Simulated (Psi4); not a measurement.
**B3LYP/6-31G(d) (spherical functions) run of CH4O (methanol)**

Wanted: energy and gradient of CH4O (methanol). 

Program for the calculation: Psi4 1.11.

4 further runs of the same task are left out: 4 set aside as unsound or not needed.

**The experiment to reproduce.**

From NIST CCCBDB, for the gas: dipole moment 1.7 D.

The runs below are set against these values where they give the same quantity.

## Step 1: Starting point

CH4O has 6 atoms, charge 0, and is taken as a singlet. SMILES: `CO`. Geometry: relaxed at PBE0-D4/def2-TZVP.

Bond lengths: C1–O2 1.409 Å, C1–H3 1.090 Å, C1–H4 1.097 Å, C1–H5 1.097 Å, O2–H6 0.959 Å. Angles: C1–O2–H6 108.5°, O2–C1–H3 107.0°, O2–C1–H4 112.4°, O2–C1–H5 112.4°, H3–C1–H4 108.1°, H3–C1–H5 108.1°, H4–C1–H5 108.6°.

## Step 2: Energy and forces at B3LYP/6-31G(d) (spherical functions)

ch4o.xyz

```xyz
6
CH4O
C     -0.088400    -0.207400    -0.275700
O     -0.165000     0.316500     1.030100
H     -0.864700    -0.968400    -0.360900
H      0.878800    -0.683600    -0.479200
H     -0.272700     0.554400    -1.043400
H      0.512100     0.988500     1.129100
```

calc.py

```python
import psi4

psi4.set_memory('1600 MB')
psi4.set_num_threads(1)
psi4.core.set_output_file('output.dat', False)

with open('ch4o.xyz') as f:
    atoms = ''.join(f.readlines()[2:])
mol = psi4.geometry('0 1\n' + atoms + 'symmetry c1\nno_reorient\nno_com')

options = {'basis': '6-31G*', 'puream': True, 'e_convergence': 1e-09, 'd_convergence': 1e-08, 'scf_type': 'pk', 'dft_radial_points': 99, 'dft_spherical_points': 590}
psi4.set_options(options)

energy_value = psi4.gradient("b3lyp")
print('gradient / Eh bohr^-1')
print(energy_value.np.round(6))
```

Run with:

```console
$ python calc.py
```

output.dat:

```text
[...]
  Running in c1 symmetry.
[...]
  Nuclear repulsion =   40.458002606553038
[...]
  Multiplicity = 1
[...]
  Nalpha       = 9
  Nbeta        = 9
[...]
    Number of basis functions: 36
[...]
   @RKS iter   1:  -115.54554646836486   -2.57394e-01   1.68760e-02 ADIIS/DIIS
[...]
   @RKS iter  10:  -115.71202454593262   -3.97904e-13   1.33137e-09 DIIS
[...]
    Orbital Energies [Eh]
    ---------------------
    Doubly Occupied:
       1A    -19.131177     2A    -10.215071     3A     -1.013803
       4A     -0.679552     5A     -0.504571     6A     -0.435613
       7A     -0.421036     8A     -0.327871     9A     -0.263561
[...]
  @RKS Final Energy:  -115.71202454593262
   => Energetics <=
    Nuclear Repulsion Energy =             40.4580026065530376
    One-Electron Energy =                -237.3263875801102358
    Two-Electron Energy =                  93.7247548113382010
    DFT Exchange-Correlation Energy =     -12.5683943837136276
    Empirical Dispersion Energy =           0.0000000000000000
    VV10 Nonlocal Energy =                  0.0000000000000000
    Total Energy =                       -115.7120245459326213
[...]
 Multipole Moments:
 ------------------------------------------------------------------------------------
     Multipole            Electronic (a.u.)      Nuclear  (a.u.)        Total (a.u.)
 ------------------------------------------------------------------------------------
 L = 1.  Multiply by 2.5417464519 to convert [e a0] to [Debye]
 Dipole X            :          3.4651242           -3.0177036            0.4474206
 Dipole Y            :         -2.0062124            2.2270422            0.2208298
 Dipole Z            :        -11.4453080           11.0212607           -0.4240473
 Magnitude           :                                                    0.6548031
[...]
  -Total Gradient:
     Atom            X                  Y                   Z
    ------   -----------------  -----------------  -----------------
       1       -0.000908324470    -0.000197957499     0.001402563025
       2        0.007986104586     0.004883232044    -0.005570143087
       3        0.001601930216     0.001457125819    -0.000042682219
       4       -0.002344866431     0.001426791028     0.001571183507
       5        0.000248190883    -0.001361476317     0.002846015848
       6       -0.006583050238    -0.006207949149    -0.000207389925
[...]
```

Standard output:

```text
gradient / Eh bohr^-1
[[-9.080e-04 -1.980e-04  1.403e-03]
 [ 7.986e-03  4.883e-03 -5.570e-03]
 [ 1.602e-03  1.457e-03 -4.300e-05]
 [-2.345e-03  1.427e-03  1.571e-03]
 [ 2.480e-04 -1.361e-03  2.846e-03]
 [-6.583e-03 -6.208e-03 -2.070e-04]]
```

Wall time 5.7 s (1 thread of Intel Xeon 6975P-C (Granite Rapids), shared host); peak memory 0.57 GiB.

## Step 3: What came out

At B3LYP/6-31G* (spherical functions):

| quantity | value |
| --- | --- |
| total energy | -115.71202 Eh |
| dipole moment | 1.66 D |
| HOMO energy | -7.17 eV |
| LUMO energy | 2.15 eV |
| HOMO–LUMO gap | 9.33 eV |
| largest force on an atom | 0.560 eV/Å |

The largest force is 0.56 eV/Å: the shape isn't a stationary point for this species at this level. The measured dipole moment is 1.70 D (NIST CCCBDB); the computed value is 0.04 D (2.1 %) too low.
